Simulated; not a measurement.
Task: PbO in space group P4/nmm (No. 129; Pb on 2c, O on 2a) is relaxed with PBE+D3(BJ) (plane waves, PAW). What lattice parameters of the conventional cell result?

Result: a = 4.034 Å, c = 4.995 Å.

Task: Give the free coordinates with the occupied sites.

Result: In one choice of origin and axes:

```json
[
 {"atom": "Pb", "site": "2c", "symmetry": "4mm", "x": "0.5000", "y": "0.0000", "z": "0.2377"},
 {"atom": "O", "site": "2a", "symmetry": "-4m2", "x": "0.0000", "y": "0.0000", "z": "0.0000"}
]
```

Task: Is it a metal or does it have a gap at this level?

Result: A gap of 1.27 eV, indirect.

Measured, for comparison: gap (eV) 2.03 [optical gap; temperature not stated; as given in Jiangang He, Cesare Franchini, Journal of Physics Condensed Matter (2017), arXiv:1706.08159] against 1.27; a (Å) 3.975 [room temperature; as given in P. Canepa, P. Ugliengo, M. Alfredsson, The Journal of Physical Chemistry C (2012), arXiv:1204.2842] against 4.034; c (Å) 5.023 [room temperature; as given in P. Canepa, P. Ugliengo, M. Alfredsson, The Journal of Physical Chemistry C (2012), arXiv:1204.2842] against 4.995. The calculation is for a static lattice.

The PBE+D3(BJ) relaxation kept the symmetry of its start; phonons on a q-mesh show no instability. Spin–orbit coupling is left out wherever it is not named.

Potentials: the later of the program's two PAW sets.
